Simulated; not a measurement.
Task: MoSe₂ in space group P6_3/mmc (No. 194; Mo on 2c, Se on 4f) is relaxed with plane-wave PAW LDA. What lattice parameters of the conventional cell result?

Result: a = 3.248 Å, c = 12.742 Å.

Task: Give the free coordinates with the occupied sites.

Result: In one choice of origin and axes:

| atom | site | symmetry | x | y | z |
|---|---|---|---|---|---|
| Mo | 2c | -6m2 | 0.3333 | 0.6667 | 0.2500 |
| Se | 4f | 3m. | 0.6667 | 0.3333 | 0.1199 |

Task: Is it a metal or does it have a gap at this level?

Result: A gap of 0.72 eV, indirect.

Measured, for comparison: gap (eV) 1.09 [bulk 2H; room temperature; as given in Carlos M. O. Bastos, Rafael Besse, Juarez L. F. Da Silva et al., Physical Review Materials (2019), arXiv:1903.08112] against 0.72 (no spin–orbit coupling); a (Å) 3.289 [room temperature; 300 K; as given in arXiv:1605.07067] against 3.248; c (Å) 12.927 [room temperature; 300 K; as given in arXiv:1605.07067] against 12.742. The calculation is for a static lattice.

The LDA relaxation kept the symmetry of its start; phonons on a q-mesh show no instability. No spin polarisation was allowed. A crystal of weakly bound layers computed without a dispersion correction: the cell and the soft elastic constants depend strongly on that. Spin–orbit coupling is left out wherever it is not named.

Potentials: the later of the program's two PAW sets.
